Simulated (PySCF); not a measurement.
CH5N, charge -1, doublet, at the geometry of the source list (a state made from the parent by changing its charge; the spin is typed, not shown lowest) (in this run its highest filled SCF level lies above zero, so its values depend strongly on the basis, on diffuse functions most of all), atoms displaced at random by about 0.08 Å a coordinate; PySCF with PBE0/STO-3G, gradient by finite differences.

Here is a job for PySCF.
```python
from pyscf import gto, scf, dft

mol = gto.M(
    atom='''
C    -0.479451    0.095582    0.062743
N     0.696990   -0.190863   -0.284873
H    -1.118396   -0.780873   -0.663461
H    -0.928123    1.117038   -0.194761
H    -0.844742   -0.279496    0.997099
H     1.085466   -1.052246    0.092275
H     1.277944    0.511891    0.183698
''',
    basis='sto-3g',
    charge=-1,
    spin=1,
    verbose=4,
)

mf = dft.UKS(mol)
mf.xc = 'pbe0'
mf.conv_tol = 1e-11
mf.kernel()
scan, done = mf.as_scanner(), []
scan.scf_summary = {}
def energy(d):
    c = mol.atom_coords()
    c[2, 1] += d
    e = scan(mol.set_geom_(c, unit='Bohr', inplace=False))
    done.append(scan.converged)
    return e
h = 0.01
fd = (energy(h) - energy(-h)) / (2 * h)
print('dE/dx =', fd)
```

Q: What does PySCF print? Leave out banner, timings and long lists.

A: 
```
PySCF version 2.14.0

[INPUT] verbose = 4
[INPUT] num. atoms = 7
[INPUT] num. electrons = 19
[INPUT] charge = -1
[INPUT] spin (= nelec alpha-beta = 2S) = 1
[INPUT] symmetry False subgroup None
[INPUT] Mole.unit = angstrom
[INPUT] Symbol           X                Y                Z      unit          X                Y                Z       unit  Magmom
[...]
nuclear repulsion = 44.4448170267657
number of shells = 11
number of NR pGTOs = 45
number of NR cGTOs = 15
basis = sto-3g
ecp = {}

******** <class 'pyscf.dft.uks.UKS'> ********
method = UKS
initial guess = minao
damping factor = 0
level_shift factor = 0
DIIS = <class 'pyscf.scf.diis.CDIIS'>
diis_start_cycle = 1
diis_space = 8
diis_damp = 0
SCF conv_tol = 1e-11
SCF conv_tol_grad = None
SCF max_cycles = 50
direct_scf = True
direct_scf_tol = 1e-13
number electrons alpha = 10  beta = 9
XC library pyscf.dft.libxc version 7.1.2
    S. Lehtola, C. Steigemann, M. J. T. Oliveira, and M. A. L. Marques,  SoftwareX 7, 1–5 (2018)
XC functionals = pbe0
    C. Adamo and V. Barone,  J. Chem. Phys. 110, 6158 (1999)
    M. Ernzerhof and G. E. Scuseria,  J. Chem. Phys. 110, 5029 (1999)
radial grids:
    Treutler-Ahlrichs [JCP 102, 346 (1995); DOI:10.1063/1.469408] (M4) radial grids

becke partition: Becke, JCP 88, 2547 (1988); DOI:10.1063/1.454033
pruning grids: <function nwchem_prune>
grids dens level: 3
symmetrized grids: False
atomic radii adjust function: <function treutler_atomic_radii_adjust>
small_rho_cutoff = 0
Set gradient conv threshold to 3.16228e-06
tot grids = 77064
init E= -94.7408394508126

cycle= 1 E= -93.9216648574353  delta_E= 0.819  |g|= 0.332  |ddm|=  2.7
cycle= 2 E= -93.9742652896047  delta_E= -0.0526  |g|= 0.22  |ddm|= 1.43
cycle= 3 E= -94.0086060106414  delta_E= -0.0343  |g|= 0.0158  |ddm|= 0.442
cycle= 4 E= -94.0088845809435  delta_E= -0.000279  |g|= 0.00675  |ddm|= 0.0552
cycle= 5 E= -94.0089473815068  delta_E= -6.28e-05  |g|= 0.00222  |ddm|= 0.0342
cycle= 6 E= -94.008961883379  delta_E= -1.45e-05  |g|= 0.00153  |ddm|= 0.0287
cycle= 7 E= -94.0089654590657  delta_E= -3.58e-06  |g|= 0.000404  |ddm|= 0.00903
cycle= 8 E= -94.0089659438256  delta_E= -4.85e-07  |g|= 0.000129  |ddm|= 0.0051
cycle= 9 E= -94.0089659875262  delta_E= -4.37e-08  |g|= 2.67e-05  |ddm|= 0.00167
cycle= 10 E= -94.0089659894116  delta_E= -1.89e-09  |g|= 6.14e-06  |ddm|= 0.000327
cycle= 11 E= -94.0089659895748  delta_E= -1.63e-10  |g|= 1.77e-06  |ddm|= 0.00011
cycle= 12 E= -94.0089659895844  delta_E= -9.66e-12  |g|= 4.77e-07  |ddm|= 2.38e-05
Extra cycle  E= -94.008965989585  delta_E= -5.4e-13  |g|= 2.64e-07  |ddm|= 4.06e-06
converged SCF energy = -94.008965989585  <S^2> = 0.75362226  2S+1 = 2.003619
Create scanner for <class 'pyscf.dft.uks.UKS'>

WARN: Mole.unit (angstrom) is changed to Bohr

New geometry
   1 C     -0.479451000000   0.095582000000   0.062743000000 AA   -0.906031080149   0.180623802438   0.118567086234 Bohr
   2 N      0.696990000000  -0.190863000000  -0.284873000000 AA    1.317120211561  -0.360678797313  -0.538331950283 Bohr
   3 H     -1.118396000000  -0.775581227891  -0.663461000000 AA   -2.113462138809  -1.465636108067  -1.253759584330 Bohr
   4 H     -0.928123000000   1.117038000000  -0.194761000000 AA   -1.753898279910   2.110895890732  -0.368044949746 Bohr
   5 H     -0.844742000000  -0.279496000000   0.997099000000 AA   -1.596331025917  -0.528170892911   1.884244029078 Bohr
   6 H      1.085466000000  -1.052246000000   0.092275000000 AA    2.051233457527  -1.988456755669   0.174374478144 Bohr
   7 H      1.277944000000   0.511891000000   0.183698000000 AA    2.414964162531   0.967333795630   0.347138909630 Bohr

******** <class 'pyscf.scf.hf.UKS_Scanner'> ********
method = UKS_Scanner
initial guess = minao
damping factor = 0
level_shift factor = 0
DIIS = <class 'pyscf.scf.diis.CDIIS'>
diis_start_cycle = 1
diis_space = 8
diis_damp = 0
SCF conv_tol = 1e-11
SCF conv_tol_grad = None
SCF max_cycles = 50
direct_scf = True
direct_scf_tol = 1e-13
[...]
atomic radii adjust function: <function treutler_atomic_radii_adjust>
small_rho_cutoff = 0
Set gradient conv threshold to 3.16228e-06
tot grids = 77064
init E= -94.00961531476
cycle= 1 E= -94.0083801393036  delta_E= 0.00124  |g|= 0.00191  |ddm|= 0.0285
cycle= 2 E= -94.0083822803797  delta_E= -2.14e-06  |g|= 0.00124  |ddm|= 0.00898
cycle= 3 E= -94.0083838047821  delta_E= -1.52e-06  |g|= 0.000396  |ddm|= 0.00669
cycle= 4 E= -94.0083839970818  delta_E= -1.92e-07  |g|= 0.000178  |ddm|= 0.0022
cycle= 5 E= -94.0083840697444  delta_E= -7.27e-08  |g|= 1.19e-05  |ddm|= 0.00197
cycle= 6 E= -94.0083840701698  delta_E= -4.25e-10  |g|= 5.11e-06  |ddm|= 0.000137
cycle= 7 E= -94.0083840702892  delta_E= -1.19e-10  |g|= 2.65e-06  |ddm|= 8.83e-05
cycle= 8 E= -94.0083840703076  delta_E= -1.84e-11  |g|= 9.53e-07  |ddm|= 3.39e-05
cycle= 9 E= -94.00838407031  delta_E= -2.36e-12  |g|= 1.86e-07  |ddm|= 1.57e-05
Extra cycle  E= -94.0083840703099  delta_E= 1.14e-13  |g|= 7.33e-08  |ddm|= 5.72e-07
converged SCF energy = -94.0083840703099  <S^2> = 0.75360951  2S+1 = 2.0036063

WARN: Mole.unit (angstrom) is changed to Bohr

New geometry
   1 C     -0.479451000000   0.095582000000   0.062743000000 AA   -0.906031080149   0.180623802438   0.118567086234 Bohr
   2 N      0.696990000000  -0.190863000000  -0.284873000000 AA    1.317120211561  -0.360678797313  -0.538331950283 Bohr
   3 H     -1.118396000000  -0.786164772109  -0.663461000000 AA   -2.113462138809  -1.485636108067  -1.253759584330 Bohr
   4 H     -0.928123000000   1.117038000000  -0.194761000000 AA   -1.753898279910   2.110895890732  -0.368044949746 Bohr
   5 H     -0.844742000000  -0.279496000000   0.997099000000 AA   -1.596331025917  -0.528170892911   1.884244029078 Bohr
   6 H      1.085466000000  -1.052246000000   0.092275000000 AA    2.051233457527  -1.988456755669   0.174374478144 Bohr
   7 H      1.277944000000   0.511891000000   0.183698000000 AA    2.414964162531   0.967333795630   0.347138909630 Bohr

******** <class 'pyscf.scf.hf.UKS_Scanner'> ********
method = UKS_Scanner
initial guess = minao
damping factor = 0
level_shift factor = 0
DIIS = <class 'pyscf.scf.diis.CDIIS'>
diis_start_cycle = 1
diis_space = 8
diis_damp = 0
SCF conv_tol = 1e-11
SCF conv_tol_grad = None
SCF max_cycles = 50
direct_scf = True
direct_scf_tol = 1e-13
number electrons alpha = 10  beta = 9
XC library pyscf.dft.libxc version 7.1.2
    S. Lehtola, C. Steigemann, M. J. T. Oliveira, and M. A. L. Marques,  SoftwareX 7, 1–5 (2018)
XC functionals = pbe0
    C. Adamo and V. Barone,  J. Chem. Phys. 110, 6158 (1999)
    M. Ernzerhof and G. E. Scuseria,  J. Chem. Phys. 110, 5029 (1999)
radial grids:
    Treutler-Ahlrichs [JCP 102, 346 (1995); DOI:10.1063/1.469408] (M4) radial grids

becke partition: Becke, JCP 88, 2547 (1988); DOI:10.1063/1.454033
pruning grids: <function nwchem_prune>
grids dens level: 3
symmetrized grids: False
atomic radii adjust function: <function treutler_atomic_radii_adjust>
small_rho_cutoff = 0
Set gradient conv threshold to 3.16228e-06
tot grids = 77064
init E= -94.00711118749
cycle= 1 E= -94.0095464262681  delta_E= -0.00244  |g|= 0.00379  |ddm|= 0.0567
cycle= 2 E= -94.0095550709403  delta_E= -8.64e-06  |g|= 0.00243  |ddm|= 0.0176
cycle= 3 E= -94.0095609908516  delta_E= -5.92e-06  |g|= 0.000789  |ddm|= 0.0132
cycle= 4 E= -94.0095617633434  delta_E= -7.72e-07  |g|= 0.000353  |ddm|= 0.00441
cycle= 5 E= -94.0095620517504  delta_E= -2.88e-07  |g|= 2.32e-05  |ddm|= 0.00395
cycle= 6 E= -94.0095620534159  delta_E= -1.67e-09  |g|= 9.85e-06  |ddm|= 0.000269
cycle= 7 E= -94.0095620538986  delta_E= -4.83e-10  |g|= 4.83e-06  |ddm|= 0.000185
cycle= 8 E= -94.0095620539571  delta_E= -5.84e-11  |g|= 1.79e-06  |ddm|= 5.94e-05
cycle= 9 E= -94.0095620539651  delta_E= -8.07e-12  |g|= 3.56e-07  |ddm|= 2.81e-05
Extra cycle  E= -94.0095620539655  delta_E= -3.13e-13  |g|= 1.5e-07  |ddm|= 1.07e-06
converged SCF energy = -94.0095620539655  <S^2> = 0.75363237  2S+1 = 2.0036291
dE/dx = 0.05889918277901529
```
